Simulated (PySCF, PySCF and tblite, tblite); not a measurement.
# C₅H₁₀: conformers and averaged spectra, part 3 of 3

PySCF and tblite. Atoms count from 0. The steps go on from the part before.

## Step 11: Excited states, conformer 1: CAM-B3LYP/def2-SVPD in chloroform

What the job is given:

```
{"job": {"xc": "CAM-B3LYP", "basis": "def2-SVPD", "nstates": 8, "ntriplets": 0, "solvent": "chloroform", "kind": "uv"}, "charge": 0, "multiplicity": 1}
C      2.206384     0.440952    -0.343795
C      1.094960     0.112605     0.315306
C     -0.280414     0.018019    -0.279384
C     -1.225455     1.019955     0.383742
C     -0.820636    -1.407418    -0.164613
H      3.177267     0.488925     0.156789
H      2.185665     0.675283    -1.413657
H      1.159792    -0.115485     1.388953
H     -0.201762     0.273169    -1.351142
H     -0.855483     2.050313     0.275766
H     -1.326199     0.810672     1.461706
H     -2.231872     0.967540    -0.060328
H     -0.157987    -2.127463    -0.667177
H     -0.906738    -1.710874     0.891953
H     -1.821936    -1.488204    -0.616032
```

The program printed:

```text
coarse grid: 11632 points
cycle   1  E = -196.2116968894  dE =  3.367e-01  |g| = 2.743e-01  |ddm| = 6.327e+00
cycle   2  E = -196.2241909739  dE = -1.249e-02  |g| = 1.965e-01  |ddm| = 8.852e-01
cycle   3  E = -196.2343210674  dE = -1.013e-02  |g| = 2.109e-02  |ddm| = 3.697e-01
cycle   4  E = -196.2344533884  dE = -1.323e-04  |g| = 7.552e-03  |ddm| = 6.829e-02
cycle   5  E = -196.2344674817  dE = -1.409e-05  |g| = 1.832e-03  |ddm| = 1.927e-02
cycle   6  E = -196.2344683432  dE = -8.615e-07  |g| = 5.751e-04  |ddm| = 4.242e-03
final grid: 109760 points
cycle   7  E = -196.2773478310  dE = -2.987e-05  |g| = 3.092e-03  |ddm| = 1.348e-01
cycle   8  E = -196.2773487788  dE = -9.478e-07  |g| = 2.591e-03  |ddm| = 1.785e-02
cycle   9  E = -196.2773505233  dE = -1.745e-06  |g| = 1.440e-04  |ddm| = 4.317e-03
cycle  10  E = -196.2773505277  dE = -4.432e-09  |g| = 1.069e-04  |ddm| = 1.015e-03
cycle  11  E = -196.2773505307  dE = -2.959e-09  |g| = 1.473e-05  |ddm| = 2.186e-04
cycle  12  E = -196.2773505307  dE = -5.298e-11  |g| = 7.720e-06  |ddm| = 5.009e-05
converged SCF energy = -196.2773505307

Static polarisability (au): isotropic 79.035, principal 70.762 71.292 95.049

Singlet excitations
state   eV       nm        f      main configurations
  1   7.2604    170.8   0.57774   H->L 0.95
  2   7.3634    168.4   0.08736   H->L+1 0.69, H->L+2 0.17, H->L+3 0.10
  3   7.8492    158.0   0.00059   H->L+3 0.36, H-1->L 0.27, H->L+2 0.24
  4   7.9095    156.8   0.00178   H-1->L 0.51, H->L+3 0.20, H->L+2 0.14
  5   8.1948    151.3   0.00173   H->L+2 0.40, H->L+3 0.27, H->L+1 0.24
  6   8.5879    144.4   0.00803   H-2->L 0.79, H-1->L 0.09
  7   8.7365    141.9   0.01451   H->L+4 0.90
  8   9.1172    136.0   0.03625   H->L+5 0.82
```

It took 21 s on 1 thread of Arm Neoverse V1, shared host; peak memory 0.92 GiB.

Key values: HOMO -8.74 eV, LUMO 1.49 eV; dipole 0.47 D; S1 7.26 eV.

## Step 12: Excited states, conformer 2: CAM-B3LYP/def2-SVPD in chloroform

What the job is given:

```
{"job": {"xc": "CAM-B3LYP", "basis": "def2-SVPD", "nstates": 8, "ntriplets": 0, "solvent": "chloroform", "kind": "uv"}, "charge": 0, "multiplicity": 1}
C      1.945697     0.137655     0.776644
C      1.137073     0.440550    -0.239947
C     -0.217204    -0.145800    -0.529950
C     -1.264514     0.967204    -0.610749
C     -0.640755    -1.235498     0.443386
H      2.911311     0.635682     0.896216
H      1.684759    -0.614619     1.525947
H      1.464219     1.208642    -0.953324
H     -0.149073    -0.598693    -1.538586
H     -0.975918     1.742558    -1.337402
H     -1.386729     1.456262     0.369055
H     -2.243871     0.567102    -0.915960
H     -1.617691    -1.653159     0.156824
H      0.084767    -2.062597     0.469323
H     -0.736483    -0.837297     1.466611
```

The program printed:

```text
coarse grid: 11632 points
cycle   1  E = -196.2104156442  dE =  3.496e-01  |g| = 2.801e-01  |ddm| = 6.201e+00
cycle   2  E = -196.2224282847  dE = -1.201e-02  |g| = 2.093e-01  |ddm| = 9.048e-01
cycle   3  E = -196.2338129886  dE = -1.138e-02  |g| = 2.151e-02  |ddm| = 3.778e-01
cycle   4  E = -196.2339491021  dE = -1.361e-04  |g| = 7.806e-03  |ddm| = 8.017e-02
cycle   5  E = -196.2339637036  dE = -1.460e-05  |g| = 1.804e-03  |ddm| = 1.614e-02
cycle   6  E = -196.2339645427  dE = -8.391e-07  |g| = 5.868e-04  |ddm| = 4.388e-03
final grid: 109760 points
cycle   7  E = -196.2766713924  dE = -3.290e-05  |g| = 3.348e-03  |ddm| = 1.072e-01
cycle   8  E = -196.2766721722  dE = -7.798e-07  |g| = 3.020e-03  |ddm| = 1.616e-02
cycle   9  E = -196.2766745562  dE = -2.384e-06  |g| = 2.800e-04  |ddm| = 5.199e-03
cycle  10  E = -196.2766745691  dE = -1.284e-08  |g| = 1.896e-04  |ddm| = 9.375e-04
cycle  11  E = -196.2766745780  dE = -8.950e-09  |g| = 1.972e-05  |ddm| = 3.621e-04
cycle  12  E = -196.2766745781  dE = -1.078e-10  |g| = 7.063e-06  |ddm| = 6.025e-05
converged SCF energy = -196.2766745781

Static polarisability (au): isotropic 78.235, principal 66.270 75.285 93.149

Singlet excitations
state   eV       nm        f      main configurations
  1   7.1764    172.8   0.35203   H->L 0.88
  2   7.3414    168.9   0.23191   H->L+1 0.86, H->L+3 0.08
  3   7.9143    156.7   0.00332   H-1->L 0.38, H->L+2 0.27, H-1->L+1 0.17
  4   7.9732    155.5   0.00738   H->L+2 0.55, H-1->L 0.20, H-1->L+1 0.09
  5   8.3101    149.2   0.01070   H->L+3 0.65
  6   8.5833    144.4   0.01872   H-2->L 0.62, H-2->L+1 0.14
  7   8.6619    143.1   0.02347   H->L+4 0.75
  8   9.1206    135.9   0.01198   H->L+5 0.75
```

It took 21 s on 1 thread of Arm Neoverse V1, shared host; peak memory 0.89 GiB.

This run: HOMO -8.70 eV, LUMO 1.36 eV; dipole 0.58 D; S1 7.18 eV.

## Step 13: Averages: properties at wB97X-D/pcSseg-1 in chloroform

What the job is given:

```
{"job": {"study": "conf", "smiles": "C=CC(C)C", "search": {"seed": 8489, "n_embed": 90, "ff_keep": 14, "window": 3.0, "nmax": 8, "temps": [180, 230, 298.15, 330, 400], "t_ref": 298.15, "order": 0.002, "geom": true}, "level": {"nmr": {"xc": "wB97X-D", "basis": "pcSseg-1", "solvent": "chloroform"}, "sp": {"xc": "PBE0", "basis": "def2-TZVP", "solvent": "chloroform"}, "j": {"xc": "B3LYP", "basis": "pcJ-1", "top": 4}, "uv": {"xc": "CAM-B3LYP", "basis": "def2-SVPD", "nstates": 8, "ntriplets": 0, "top": 4, "solvent": "chloroform"}}, "kind": "conf"}, "charge": 0, "multiplicity": 1}
C      2.206384     0.440952    -0.343795
C      1.094960     0.112605     0.315306
C     -0.280414     0.018019    -0.279384
C     -1.225455     1.019955     0.383742
C     -0.820636    -1.407418    -0.164613
H      3.177267     0.488925     0.156789
H      2.185665     0.675283    -1.413657
H      1.159792    -0.115485     1.388953
H     -0.201762     0.273169    -1.351142
H     -0.855483     2.050313     0.275766
H     -1.326199     0.810672     1.461706
H     -2.231872     0.967540    -0.060328
H     -0.157987    -2.127463    -0.667177
H     -0.906738    -1.710874     0.891953
H     -1.821936    -1.488204    -0.616032
```

The program printed:

```text
conformer  sym    E(xTB)   E(DFT)   G(298.15 K)  weight  dipole/D
    1     Cs      0.000    0.000    0.000   0.5384    0.492
    2     C1      0.994    0.218    0.091   0.4616    0.599

mean shielding (ppm) by class
class atoms           180 K      230 K   298.15 K      330 K      400 K
  0 C  0             65.222     65.302     65.367     65.388     65.423
  1 C  1             27.173     27.239     27.293     27.311      27.34
  2 C  2            149.394     149.61    149.789    149.847    149.943
  3 C  3,4          161.285    161.419    161.529    161.566    161.625
  4 H  5             26.138     26.133     26.129     26.128     26.125
  5 H  6             26.033     26.039     26.044     26.045     26.048
  6 H  7             25.297      25.28     25.266     25.261     25.253
  7 H  8              29.34     29.337     29.334     29.333     29.331
  8 H  9,10,11       30.353     30.352     30.351     30.351      30.35
```

The search (ETKDG and KDG, MMFF94s, GFN2-xTB) embedded 90 structures, kept 2 distinct ones after the force field and 2 after xTB; 2 were carried on (window 3.0 kcal/mol at the search's own energies). Energies: PBE0/def2-TZVP in chloroform with D3(BJ).

The conformers at 298 K:

```tsv
no.	group	mirror pair	ΔE xTB	ΔE DFT	ΔG	weight (%)	μ (D)	C0–C1–C2–C3 (°)	A, B, C (GHz)
1	Cs	no	0.00	0.00	0.00	53.8	0.49	-118	7.54, 3.55, 2.75
2	C1	yes	0.99	0.22	0.09	46.2	0.60	124	7.32, 3.92, 2.88
```

Energies in kcal/mol. ΔG holds xTB vibrations and rotation, symmetry numbers and mirror pairs.

Weights (%) by temperature:

```tsv
no.	180 K	230 K	298 K	330 K	400 K
1	62.2	57.6	53.8	52.6	50.6
2	37.8	42.4	46.2	47.4	49.4
```

How the weights hang on the way they are made:

```tsv
scheme	1	2	mean μ (D)
DFT free energy	54	46	0.54
DFT energy, symmetry counted	42	58	0.55
DFT energy alone	59	41	0.54
xTB energy, symmetry counted	73	27	0.52
xTB free energy	81	19	0.51
lowest conformer only	100	0	0.49
equal weights	50	50	0.55
```

Shifts against references run at the same level (1H TMS 31.36, 13C TMS 185.3 ppm of shielding), by class of atoms, at 298 K:

```tsv
atoms	environment	no. 1	no. 2	average	measured
C1	alkene CH	158.6	157.2	158.0	–
C0	terminal =CH2 carbon	120.7	119.0	119.9	–
C2	allylic sp3 CH	37.7	32.9	35.5	32.3
C3, C4	methyl carbon	25.1	22.2	23.7	22.1
H7	hydrogen on an alkene CH	5.92	6.30	6.10	–
H6	hydrogen on a terminal =CH2 carbon	5.38	5.25	5.32	–
H5	hydrogen on a terminal =CH2 carbon	5.18	5.29	5.23	–
H8	hydrogen on an allylic sp3 CH	1.99	2.07	2.03	–
H9, H10, H11 and 3 more	hydrogen on a methyl carbon	1.00	1.02	1.01	–
```

Measured: solution, not stated per compound (mostly CDCl3 or CCl4); Pretsch, Buehlmann, Badertscher, Structure Determination of Organic Compounds, 4th ed. (2009).

Couplings (Hz, B3LYP/pcJ-1; one pair named for each class, the eight largest averages at most for each number of bonds), from conformers that hold 100 % of the weight:

```tsv
pair	bonds	no. 1	no. 2	average
C0–H5	1	168.2	168.2	168.2
C0–H6	1	163.8	164.1	163.9
C1–H7	1	156.7	157.9	157.2
C3–H9	1	132.8	132.6	132.7
C2–H8	1	131.6	129.0	130.4
C0–C1	1	76.8	77.1	76.9
C1–C2	1	44.0	44.0	44.0
C2–C3	1	35.9	36.7	36.3
H9–H10	2	-13.7	-13.7	-13.7
C1–H8	2	-3.4	-8.2	-5.6
C2–H7	2	4.8	4.7	4.7
C3–H8	2	-2.8	-5.1	-3.8
C2–H9	2	-3.2	-3.3	-3.2
H5–H6	2	2.4	1.7	2.1
C1–H6	2	-1.4	-1.6	-1.5
C0–H7	2	1.3	0.5	0.9
H6–H7	3	17.9	18.7	18.2
H5–H7	3	11.2	11.9	11.5
C2–H5	3	11.9	10.6	11.3
H7–H8	3	10.8	4.3	7.8
H8–H9	3	7.4	7.6	7.5
C2–H6	3	7.4	5.9	6.7
C0–H8	3	6.6	5.7	6.2
C3–H12	3	5.8	5.6	5.7
H6–H8	4	-0.6	-3.0	-1.7
H5–H8	4	-0.2	-2.9	-1.5
C3–H6	4	-1.6	-0.7	-1.2
C3–H5	4	-1.4	-0.6	-1.0
```

Effective distances for nuclear Overhauser effects, ⟨r⁻⁶⟩^(−1/6) as a mean over all pairs of two classes, so longer than the nearest pair where a class holds remote atoms (Å): H5···H6 1.86; H5···H7 2.43; H8···H9 2.61; H6···H8 2.65; H7···H8 2.71; H7···H9 3.06; H6···H7 3.09; H6···H9 3.19.

Lowest and brightest singlet by conformer (CAM-B3LYP/def2-SVPD in chloroform): no. 1 7.26 and 7.26 eV; no. 2 7.18 and 7.18 eV.

## Step 14: Summary of results

This closing draws on all 3 parts.

| quantity | value |
| --- | --- |
| conformers | 2; the first in weight is no. 1 (Cs), 54 % at 298 K |
| root-mean-square dipole | 0.54 D |
| averaged 13C shifts (wB97X-D/pcSseg-1 in chloroform) | 158.0, 119.9, 35.5, 23.7 ppm |
| averaged 1H shifts (wB97X-D/pcSseg-1 in chloroform) | 6.10, 5.32, 5.23, 2.03, 1.01 ppm |

**Reading.** At 298 K conformer 1 holds 54 % of the ensemble (62 % at 180 K, 51 % at 400 K). Among conformers over 5 %, C2 differs by 4.7 ppm, while the average moves by 0.5 ppm from 180 to 400 K. Against 2 measured 13C shifts the average misses by 2.4 ppm, the leading conformer alone by 4.2 ppm. Vibration is missing from the shifts, so part of that gap is not the functional's. Among vicinal couplings, H7–H8 differs most between the conformers listed (10.8 for no. 1, 4.3 for no. 2; average 7.8 Hz).
